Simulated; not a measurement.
# CH5AlO: single points with varied inputs, part 2 of 2

Gaussian basis; the settings change from run to run. The steps go on from the part before.

### Step 7. CAM-B3LYP/cc-pVDZ

Set apart from the defaults: multiplicity 3, restricted open-shell orbitals.

in.yaml reads:

```yaml
crystal:
  periodic: [false, false, false]
  atoms:
    - {symbol: C, position_ang: [-0.777886, 0.982158, -0.070932]}
    - {symbol: Al, position_ang: [0.579722, -0.394157, -0.239890]}
    - {symbol: O, position_ang: [0.544632, -1.676399, 0.876832]}
    - {symbol: H, position_ang: [-0.325105, 1.954535, 0.149280]}
    - {symbol: H, position_ang: [-1.491448, 0.755378, 0.724306]}
    - {symbol: H, position_ang: [-1.335670, 1.104960, -1.004782]}
    - {symbol: H, position_ang: [1.716753, -0.394544, -1.350160]}
    - {symbol: H, position_ang: [1.181201, -2.389131, 0.859547]}
basis:
  gaussian: {orbitals: cc-pVDZ}
magnetization: {spin_polarized: false, initial_magnetization: 2}
hamiltonian: {xc: {name: CAM-B3LYP}}
```

The run is started by

```console
$ dft run in.yaml --threads 2 --pin off --events-out ev --progress --plain --max-ram 32768MiB --backend cpu
```

The log of the run, cut to the lines that bear on the results:

```text
Functional definition: CAM-B3LYP
  name "CAM-B3LYP"
  cite "Yanai, Tew & Handy, Chem. Phys. Lett. 393, 51 (2004) doi:10.1016/j.cplett.2004.06.011"
  cite "Iikura, Tsuneda, Yanai & Hirao, J. Chem. Phys. 115, 3540 (2001) doi:10.1063/1.1383587"
  cite "Becke, Phys. Rev. A 38, 3098 (1988) doi:10.1103/PhysRevA.38.3098"
  cite "Lee, Yang & Parr, Phys. Rev. B 37, 785 (1988) doi:10.1103/PhysRevB.37.785"
  cite "Vosko, Wilk & Nusair, Can. J. Phys. 58, 1200 (1980) doi:10.1139/p80-159"
[...]
  # Exact exchange under (alpha + beta erf(omega r))/r, Becke's under what is left of 1/r.
[...]
655 factors; integrals over basis functions are off by at most 1.4e-3 eV
256 factors; integrals over basis functions are off by at most 1.3e-5 eV
[...]
mean field -9756.49911964 eV, -358.5447294541 hartree, gradient 2.6e-5 eV, S^2 2.000000; 6 other end points of the search recorded, 0 dependent functions left out
reference -9756.49924295 eV, -358.5447339857 hartree; 17, 15 occupied and 54, 56 virtual orbitals, 655 factors
Total energy: -9756.49924295 eV, -358.5447339857 hartree
```

Wall time 9.5 s (2 threads, shared host).

### Step 8. rPW86-PBE/6-31++G**

This run has atoms shaken by 0.03 Å, a grid of angular degree 11, rVV10 dispersion.

in.yaml reads:

```yaml
crystal:
  periodic: [false, false, false]
  atoms:
    - {symbol: C, position_ang: [-0.754751, 1.019946, -0.035312]}
    - {symbol: Al, position_ang: [0.577017, -0.406233, -0.211588]}
    - {symbol: O, position_ang: [0.558797, -1.661783, 0.880537]}
    - {symbol: H, position_ang: [-0.362078, 1.950531, 0.102626]}
    - {symbol: H, position_ang: [-1.494576, 0.757967, 0.753456]}
    - {symbol: H, position_ang: [-1.348485, 1.092666, -1.017148]}
    - {symbol: H, position_ang: [1.719891, -0.375624, -1.321988]}
    - {symbol: H, position_ang: [1.157563, -2.396868, 0.894483]}
basis:
  gaussian: {orbitals: "6-31++G**", final_grid: {core_spheres: 5, valence_spheres: 4, degree: 11}}
hamiltonian: {xc: {name: rPW86-PBE}, dispersion: rvv10}
output: {forces: true}
```

Launched as before.

The log of the run, cut to the lines that bear on the results:

```text
Functional definition: rPW86-PBE+rVV10
  name "rPW86-PBE+rVV10"
  cite "Murray, Lee & Langreth, J. Chem. Theory Comput. 5, 2754 (2009) doi:10.1021/ct900365q"
  cite "Perdew, Burke & Ernzerhof, Phys. Rev. Lett. 77, 3865 (1996) doi:10.1103/PhysRevLett.77.3865"
  cite "Vydrov & Van Voorhis, J. Chem. Phys. 133, 244103 (2010) doi:10.1063/1.3521275"
  cite "Sabatini, Gorni & de Gironcoli, Phys. Rev. B 87, 041108(R) (2013) doi:10.1103/PhysRevB.87.041108"
  parent "pbe"
[...]
891 factors; their error is unknown
[...]
mean field -9774.02077705 eV, -359.1886384874 hartree, gradient 3.6e-5 eV, S^2 0.000000; 0 other end points of the search recorded, 0 dependent functions left out
[...]
reference -9774.02094747 eV, -359.1886447500 hartree; 16, 16 occupied and 75, 75 virtual orbitals, 891 factors
Total energy: -9774.02094747 eV, -359.1886447500 hartree
Atom 0 at    -0.754751     1.019946    -0.035312 Å, force    -2.092053    -3.436701    -1.425879 eV/Å
Atom 1 at     0.577017    -0.406233    -0.211588 Å, force     0.187468     1.706147    -1.355538 eV/Å
Atom 2 at     0.558797    -1.661783     0.880537 Å, force    -0.840345    -0.605103     1.297045 eV/Å
Atom 3 at    -0.362078     1.950531     0.102626 Å, force     1.253192     3.066434     0.677447 eV/Å
Atom 4 at    -1.494576     0.757967     0.753456 Å, force     0.175198     0.333222    -0.145309 eV/Å
Atom 5 at    -1.348485     1.092666    -1.017148 Å, force     0.570544    -0.123813     0.996863 eV/Å
Atom 6 at     1.719891    -0.375624    -1.321988 Å, force     0.046458    -0.031179    -0.099453 eV/Å
Atom 7 at     1.157563    -2.396868     0.894483 Å, force     0.699536    -0.909008     0.054825 eV/Å
Dipole moment:     0.092733    -0.068613    -0.074492 e Å
```

Run time: 3.5 s. Hardware: 2 threads, shared host.

Largest force 4.269 eV/Å, dipole 0.66 D.

### Step 9. revPBE0/pcseg-2

This run has charge +1, multiplicity 2, atoms shaken by 0.08 Å, finite nuclei, D3(BJ) with three-body dispersion.

in.yaml reads:

```yaml
crystal:
  periodic: [false, false, false]
  atoms:
    - {symbol: C, position_ang: [-0.697806, 0.916985, -0.146769]}
    - {symbol: Al, position_ang: [0.502316, -0.289701, -0.074577]}
    - {symbol: O, position_ang: [0.587671, -1.575875, 0.881986]}
    - {symbol: H, position_ang: [-0.300841, 1.957276, 0.217721]}
    - {symbol: H, position_ang: [-1.383397, 0.761680, 0.680218]}
    - {symbol: H, position_ang: [-1.353103, 1.085668, -0.883625]}
    - {symbol: H, position_ang: [1.771177, -0.407019, -1.323479]}
    - {symbol: H, position_ang: [1.231357, -2.401991, 0.839137]}
basis:
  gaussian: {orbitals: pcseg-2, nuclear_model: gaussian}
total_charge: 1
magnetization: {spin_polarized: true, initial_magnetization: 1}
hamiltonian: {xc: {name: revPBE0}, dispersion: d3bjatm}
```

Same command.

The log of the run:

```text
Functional definition: revPBE0
  name "revPBE0"
  cite "Zhang & Yang, Phys. Rev. Lett. 80, 890 (1998) doi:10.1103/PhysRevLett.80.890"
  cite "Adamo & Barone, J. Chem. Phys. 110, 6158 (1999) doi:10.1063/1.478522"
  cite "Perdew, Burke & Ernzerhof, Phys. Rev. Lett. 77, 3865 (1996) doi:10.1103/PhysRevLett.77.3865"
  parameter a = 0.25
  parameter kappa = 1.245
  parameter beta = 0.06672455060314922
  exchange = (1 - a)*pbe_x(kappa = kappa, mu = beta*pi^2/3) + a*exact_x
  correlation = pbe_c(beta = beta)
848 factors; their error is unknown
mean field evaluation 1: about -9727.0689 eV, gradient 8.0e1 eV
mean field evaluation 2: about -9638.7330 eV, gradient 1.4e2 eV
mean field evaluation 4: about -9750.3834 eV, gradient 1.5e1 eV
mean field evaluation 8: about -9751.4721 eV, gradient 1.2e-1 eV
mean field evaluation 16: about -9751.5138 eV, gradient 3.1e-3 eV
mean field -9751.51377263 eV, -358.3615213306 hartree, gradient 6.7e-5 eV, S^2 0.760337; 0 other end points of the search recorded, 0 dependent functions left out
reference -9751.51381663 eV, -358.3615229476 hartree; 16, 15 occupied and 148, 149 virtual orbitals, 848 factors
Total energy: -9751.75044878 eV, -358.3702190190 hartree
```

Run time: 6.5 s. Hardware: 2 threads, shared host.

⟨S²⟩ 0.760.

### Step 10. BHLYP/x2c-TZVPPall

Options: charge +1, multiplicity 2, coordinates scaled by 1.12, D3(BJ) dispersion.

in.yaml reads:

```yaml
crystal:
  periodic: [false, false, false]
  atoms:
    - {symbol: C, position_ang: [-0.871232, 1.100017, -0.079444]}
    - {symbol: Al, position_ang: [0.649289, -0.441455, -0.268677]}
    - {symbol: O, position_ang: [0.609988, -1.877567, 0.982052]}
    - {symbol: H, position_ang: [-0.364117, 2.189079, 0.167193]}
    - {symbol: H, position_ang: [-1.670422, 0.846023, 0.811223]}
    - {symbol: H, position_ang: [-1.495950, 1.237555, -1.125356]}
    - {symbol: H, position_ang: [1.922763, -0.441889, -1.512179]}
    - {symbol: H, position_ang: [1.322945, -2.675827, 0.962693]}
basis:
  gaussian: {orbitals: x2c-TZVPPall}
total_charge: 1
magnetization: {spin_polarized: true, initial_magnetization: 1}
hamiltonian: {xc: {name: BHLYP}, dispersion: d3bj}
```

Same command.

The log of the run:

```text
Functional definition: BHLYP
  name "BHLYP"
  cite "Becke, J. Chem. Phys. 98, 1372 (1993) doi:10.1063/1.464304"
  cite "Becke, Phys. Rev. A 38, 3098 (1988) doi:10.1103/PhysRevA.38.3098"
  cite "Lee, Yang & Parr, Phys. Rev. B 37, 785 (1988) doi:10.1103/PhysRevB.37.785"
  parameter a = 0.5
  exchange = (1 - a)*b88_x + a*exact_x
  correlation = lyp_c
1008 factors; their error is unknown
mean field evaluation 1: about -9746.9410 eV, gradient 6.7e1 eV
mean field evaluation 2: about -9650.1172 eV, gradient 1.3e2 eV
mean field evaluation 4: about -9764.0694 eV, gradient 1.5e1 eV
mean field evaluation 8: about -9765.4558 eV, gradient 2.4e-1 eV
mean field evaluation 16: about -9765.5096 eV, gradient 3.5e-3 eV
mean field -9765.50958047 eV, -358.8758577822 hartree, gradient 6.4e-5 eV, S^2 0.796757; 2 other end points of the search recorded, 0 dependent functions left out
reference -9765.50975598 eV, -358.8758642320 hartree; 16, 15 occupied and 158, 159 virtual orbitals, 1008 factors
Total energy: -9765.65432861 eV, -358.8811771781 hartree
Relativity: scalar
```

It took 8.6 s on 2 threads, shared host.

⟨S²⟩ 0.797.

### Step 11. All runs side by side

| level | charge | multiplicity | geometry | functions | energy (eV) | time |
| --- | --- | --- | --- | --- | --- | --- |
| wB97X/def2-SVPD | 0 | 1 | scaled | 107 | -9758.572 | 9 s |
| SPW92/aug-pcseg-2 | 1 | 2 | shaken | 257 | -9712.783 | 22 s |
| r2SCANh/cc-pVTZ | 0 | 1 | relaxed | 164 | -9762.918 | 19 s |
| r2SCAN/x2c-TZVPPall | 0 | 1 | relaxed, point charge | 174 | -9775.749 | 4.7 s |
| wB97/STO-3G | 0 | 1 | relaxed, point charge | 24 | -9641.619 | 1.5 s |
| CAM-B3LYP/cc-pVDZ | 0 | 3 | relaxed | 71 | -9756.499 | 9.5 s |
| rPW86-PBE/6-31++G** | 0 | 1 | shaken | 91 | -9774.021 | 3.5 s |
| revPBE0/pcseg-2 | 1 | 2 | shaken | 164 | -9751.750 | 6.5 s |
| BHLYP/x2c-TZVPPall | 1 | 2 | scaled | 174 | -9765.654 | 8.6 s |

### Step 12. Results

This closing draws on all 2 parts.

```
quantity                    value
    runs                        9
quickest       wB97/STO-3G, 1.5 s
 slowest  SPW92/aug-pcseg-2, 22 s
```

**Reading.** The runs differ in state or geometry as well as level, so their energies can't be set against each other. Run time spans a factor of 15, from wB97/STO-3G to SPW92/aug-pcseg-2. The jobs differ in tasks and options as well as level. At the PBE0-D4/def2-TZVP geometry and in the same state, runs without warnings or point charges leave forces up to 0.18 eV/Å (r2SCANh/cc-pVTZ), against 4.3 eV/Å where the atoms were moved.
